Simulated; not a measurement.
# BSiH (singlet): one geometry, many settings at distance B2–H3 = 1.411 Å

Aim: run BSiH (singlet) at one geometry under a spread of methods and options, and see what each costs and gives.

Program: an electronic-structure code, Gaussian basis. Level of theory: the settings change from run to run. These are calculated values, not measurements.

20 further runs of the same task are left out: 2 for a known fault of the program, 16 that didn't finish, 2 set aside as unsound or not needed.

## Step 1: What is computed

The geometry derives from a PBE0/def2-TZVP stationary point (not a proven minimum). One bond is set to the value named and the two fragments are kept rigid.

3 atoms, charge 0, spin multiplicity 1.

Atoms are counted from 1 here; the program's logs count them from 0.

Bond lengths: Si1–B2 1.895 Å, B2–H3 1.411 Å. Angles: Si1–B2–H3 180.0°.

## Step 2: CCSD(T)/6-31G*

Input file in.yaml:

```yaml
crystal:
  periodic: [false, false, false]
  atoms:
    - {symbol: Si, position_ang: [0.000000, 0.000000, 1.733765]}
    - {symbol: B, position_ang: [0.000000, 0.000000, -0.161383]}
    - {symbol: H, position_ang: [0.000000, 0.000000, -1.572383]}
basis:
  gaussian: {orbitals: "6-31G*"}
magnetization: {spin_polarized: true, initial_magnetization: 0}
hamiltonian: {xc: {name: PBE0}, pseudopotentials: {relativity: none}}
correlation: {method: ccsd_t, electrons: outside_noble_gas, diis_vectors: 4}
```

Started as:

```
$ dft run in.yaml --threads 1 --pin off --events-out ev --progress --plain --max-ram 2393MiB
```

The log of the run, cut to the lines that bear on the results:

```text
Functional definition: PBE0
  name "PBE0"
  cite "Adamo & Barone, J. Chem. Phys. 110, 6158 (1999) doi:10.1063/1.478522"
  cite "Perdew, Burke & Ernzerhof, Phys. Rev. Lett. 77, 3865 (1996) doi:10.1103/PhysRevLett.77.3865"
  parent pbe
[...]
338 factors; integrals over basis functions are off by at most 9.8e-4 eV
[...]
mean field -8560.73323653 eV, -314.6011437690 hartree, gradient 4.4e-6 eV, S^2 1.003518; 7 other end points of the search recorded, 0 dependent functions left out
6 core orbitals not correlated: weight in the atoms' cores, before any rotation towards them, 1.000 or more for the frozen orbitals, at most 0.000 for the correlated occupied ones
reference -8545.05855993 eV, -314.0251100288 hartree; 4, 4 occupied and 26, 26 virtual orbitals, 338 factors
second order -3.53691528 eV of doubles, -0.11745906 eV of singles
cycle   1  -4.09999972 eV  change   -4.5e-1 eV  update   7.2e-2
[...]
cycle  17  -4.38015715 eV  change   -4.7e-7 eV  update   1.8e-6
perturbative correction -0.23275401 eV, -0.0085535521 hartree
WARN: the results are in doubt because among natural orbitals full CI differs from the method by +0.525 eV
Total energy: -8549.67147109 eV, -314.1946313872 hartree
In doubt: among natural orbitals full CI differs from the method by +0.525 eV
```

Wall time 3.8 s (1 thread of Arm Neoverse V2, shared host).

From the report: ⟨S²⟩ of the determinant 1.004 (pure singlet: 0.00); correlation -4.6129 eV; T1 0.009; largest double amplitude 0.16. The determinant is far from a pure spin state, so its energy mixes those of several spin states (harmless only where they are near-degenerate, as at dissociation). The orbitals are Kohn-Sham ones, so correlation energy and T1 don't compare with those on Hartree-Fock orbitals. The program marks this result as in doubt; its last lines say why.

## Step 3: CCSDT on RHF/6-31G

Input file in.yaml:

```yaml
crystal:
  periodic: [false, false, false]
  atoms:
    - {symbol: Si, position_ang: [0.000000, 0.000000, 1.733765]}
    - {symbol: B, position_ang: [0.000000, 0.000000, -0.161383]}
    - {symbol: H, position_ang: [0.000000, 0.000000, -1.572383]}
basis:
  gaussian: {orbitals: 6-31G}
magnetization: {spin_polarized: false}
correlation: {method: ccsdt, electrons: valence}
accuracy: high
output: {forces: true}
```

Launched as before.

The log of the run, cut to the lines that bear on the results:

```text
Functional definition: HF
  name "HF"
  cite "Fock, Z. Phys. 61, 126 (1930) doi:10.1007/BF01340294"
  parent pbe
[...]
508 factors; integrals over basis functions are off by at most 4.0e-9 eV
[...]
mean field -8543.74862275 eV, -313.9769707254 hartree, gradient 3.9e-8 eV, S^2 0.000000; 2 other end points of the search recorded, 0 dependent functions left out; unrestricted orbitals would lower it
6 core orbitals not correlated: weight in the atoms' cores, before any rotation towards them, 1.000 or more for the frozen orbitals, at most 0.000 for the correlated occupied ones
reference -8543.74862275 eV, -313.9769707254 hartree; 4, 4 occupied and 14, 14 virtual orbitals, 508 factors
second order -2.43631062 eV of doubles, -0.00000000 eV of singles
cycle   1  -2.90590902 eV  change   -4.7e-1 eV  update   8.8e-2
[...]
cycle  38  -3.38976129 eV  change   2.0e-10 eV  update  1.4e-10
WARN: these amplitudes may be one of several solutions (largest doubles amplitude 0.59, level shift 0.00 eV)
[...]
Total energy: -8547.13838405 eV, -314.1015421553 hartree
Atom 0 at     0.000000     0.000000     1.733765 Å, force     0.000000    -0.000000     1.510978 eV/Å
Atom 1 at     0.000000     0.000000    -0.161383 Å, force     0.000000     0.000000    -4.502123 eV/Å
Atom 2 at     0.000000     0.000000    -1.572383 Å, force    -0.000000    -0.000000     2.991145 eV/Å
Dipole moment:     0.000000     0.000000    -0.155281 e Å
```

Run time: 1.8 s. Hardware: 1 thread of Arm Neoverse V2, shared host.

From the report: correlation -3.3898 eV; T1 0.015; largest double amplitude 0.59. The report flags that the cluster equations may have other roots.

## Step 4: CCSD(T) on RHF/cc-pVTZ-DK

in.yaml, as its differences from that of step 3:

```diff
@@ -7,6 +7,8 @@
 basis:
-  gaussian: {orbitals: 6-31G}
+  gaussian: {orbitals: cc-pVTZ-DK}
 magnetization: {spin_polarized: false}
-correlation: {method: ccsdt, electrons: valence}
+hamiltonian: {pseudopotentials: {relativity: none}}
+correlation: {method: ccsd_t, electrons: outside_noble_gas}
 accuracy: high
+scf: {lower_state_search: off}
 output: {forces: true}
```

Same command.

The log of the run, cut to the lines that bear on the results:

```text
Functional definition: HF
  name "HF"
  cite "Fock, Z. Phys. 61, 126 (1930) doi:10.1007/BF01340294"
  parent pbe
[...]
1126 factors; integrals over basis functions are off by at most 3.8e-9 eV
[...]
mean field -8541.66429676 eV, -313.9003731578 hartree, gradient 1.4e-8 eV, S^2 0.000000; 0 other end points of the search recorded, 0 dependent functions left out; unrestricted orbitals would lower it
6 core orbitals not correlated: weight in the atoms' cores, before any rotation towards them, 1.000 or more for the frozen orbitals, at most 0.000 for the correlated occupied ones
reference -8541.66429676 eV, -313.9003731578 hartree; 4, 4 occupied and 68, 68 virtual orbitals, 1126 factors
second order -4.76416471 eV of doubles, -0.00000000 eV of singles
cycle   1  -5.35650596 eV  change   -5.9e-1 eV  update   8.3e-2
[...]
cycle  27  -5.72080731 eV  change   5.9e-10 eV  update  7.6e-10
perturbative correction -0.30280962 eV, -0.0111280484 hartree
[...]
WARN: the results are in doubt because the basis set is contracted for relativity, which is off
Total energy: -8547.68791369 eV, -314.1217369973 hartree
Atom 0 at     0.000000     0.000000     1.733765 Å, force    -0.000000     0.000000     0.367227 eV/Å
Atom 1 at     0.000000     0.000000    -0.161383 Å, force    -0.000000    -0.000000    -3.647767 eV/Å
Atom 2 at     0.000000     0.000000    -1.572383 Å, force     0.000000     0.000000     3.280540 eV/Å
Dipole moment:     0.000000    -0.000000    -0.075483 e Å
In doubt: the basis set is contracted for relativity, which is off
Checks for a lower state left out: starts, cluster_reference, orbital_swaps, neighbouring_geometries, increment
```

It took 10 s on 1 thread of Arm Neoverse V2, shared host; peak memory 0.39 GiB.

From the report: correlation -6.0236 eV; T1 0.018; largest double amplitude 0.14. The program marks this result as in doubt; its last lines say why.

## Step 5: The runs in one table

Where basis and cores are those of an earlier FCI/6-31G run (-8547.1925 eV), and the state is the same kind, the miss against it is given. † marks a result that the program doubts.

| level | correlated | functions | energy (eV) | from FCI (meV) | time |
| --- | --- | --- | --- | --- | --- |
| CCSD(T)/6-31G* (on PBE0 orbitals) † | outside noble gas | 36 | -8549.6715 |  | 3.8 s |
| CCSDT on RHF/6-31G † | valence | 24 | -8547.1384 | 54.2 | 1.8 s |
| CCSD(T) on RHF/cc-pVTZ-DK † | outside noble gas | 78 | -8547.6879 |  | 10 s |

## Step 6: What came out

```
quantity                              value
    runs                                  3
quickest        CCSDT on RHF/6-31G †, 1.8 s
 slowest  CCSD(T) on RHF/cc-pVTZ-DK †, 10 s
```

What this shows: Total energies in different bases, with other cores or another treatment of relativity can't be set against each other. CCSD(T) on RHF/cc-pVTZ-DK † took 6 times as long as CCSDT on RHF/6-31G †; the jobs differ in more than the method.
